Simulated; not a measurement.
**Data sheet: BeTe (DFT)**

BeTe:
```
BeTe
1.0
    0.00000     2.80223     2.80223
    2.80223     0.00000     2.80223
    2.80223     2.80223     0.00000
Te Be
1 1
Cartesian
  4.20335   4.20335   4.20335
  0.00000   0.00000   0.00000
```

Space group F-43m (No. 216), zinc blende; conventional cell a = 5.604 Å, b = 5.604 Å, c = 5.604 Å, α = 90.00°, β = 90.00°, γ = 90.00°.

Method: DFT-PBEsol with PAW potentials. Geometry: relaxed at this level of theory. Other levels are named where they apply.

**Cell and energy**

- Volume per atom = 22.00 Å³
- Density = 5.15 g/cm³
- Formation energy from the elements (no fitted shifts) = -0.35 eV/atom

**Electronic structure**

Band gap: 1.84 eV (indirect)
Valence-band maximum: at Γ
Conduction-band minimum: at X (3 equivalent valleys)
Smallest direct gap on the standard path: 3.61 eV
Electron effective mass: 0.25, 0.25, 1.4 mₑ (principal values)
Electron effective mass with spin–orbit coupling: 0.25, 0.25, 1.4 mₑ (principal values)
Hole effective mass, band 1 of 3 at the edge: 0.34 along [100], 2.6 along [110], 0.80 along [111] (mₑ)
Hole effective mass, band 2 of 3 at the edge: 0.34 along [100], 0.34 along [110], 0.80 along [111] (mₑ)
Hole effective mass, band 3 of 3 at the edge: 0.20 along [100], 0.13 along [110], 0.12 along [111] (mₑ)
Hole effective mass with spin–orbit coupling, band 1 of 2 at the edge: 0.31 along [100], 0.59 along [110], 0.73 along [111] (mₑ)
Hole effective mass with spin–orbit coupling, band 2 of 2 at the edge: 0.21 along [100], 0.16 along [110], 0.15 along [111] (mₑ)
HSE06 gap on the PBEsol cell: 2.62 eV
Gap with spin–orbit coupling: 1.54 eV

**Mechanics**

* **Bulk modulus (Birch–Murnaghan fit)**: 60.3 GPa
* **Pressure derivative B′**: 4.0
* **Elastic constants (relaxed ions, GPa)**: C11 = 100, C12 = 40.4, C44 = 50.5
* **Mechanical stability**: stable (all eigenvalues of C positive)
* **Hill bulk and shear moduli**: 60.4 and 41.0 GPa
* **Young's modulus**: 100 GPa
* **Poisson's ratio**: 0.22
* **Debye temperature from the elastic constants**: 332 K
* **Piezoelectric stress constants (proper, relaxed ions, C/m²)**: e14 = e25 = e36 = 0.18

**Dielectric response**

- Electronic dielectric constant ε∞ (DFPT): 7.54
- Born charges (a third of the trace): Te -1.31, Be +1.31 e
- Largest static χ(2) component: 12 pm/V

Measured values beside these (the calculation is for a static lattice, so differences also hold thermal and zero-point effects unless the basis says static lattice):

| quantity | measured | PBEsol | basis and source |
|---|---|---|---|
| gap (eV) | 2.80 | 1.84 (1.54 with spin–orbit coupling); HSE06 2.62 | temperature not stated; as given in arXiv:1807.05623 |
| a (Å) | 5.626 | 5.604 | temperature not stated; as given in Fabio Bernardini, Maria Peressi, Vincenzo Fiorentini, Physical review. B, Condensed matter (2000), arXiv:cond-mat/0007180 |
| B₀ (GPa) | 67.0 | 60.3 | room temperature; as given in arXiv:2303.01780 |

Symmetry was held in the PBEsol relaxation. Signs of piezoelectric constants follow the polarity of the cell as given. The references are the lowest solids computed at this level, not always the standard phases. Scalar-relativistic: spin–orbit coupling is off unless named, which matters more the heavier the elements.

Potentials: the later of the program's two PAW sets.
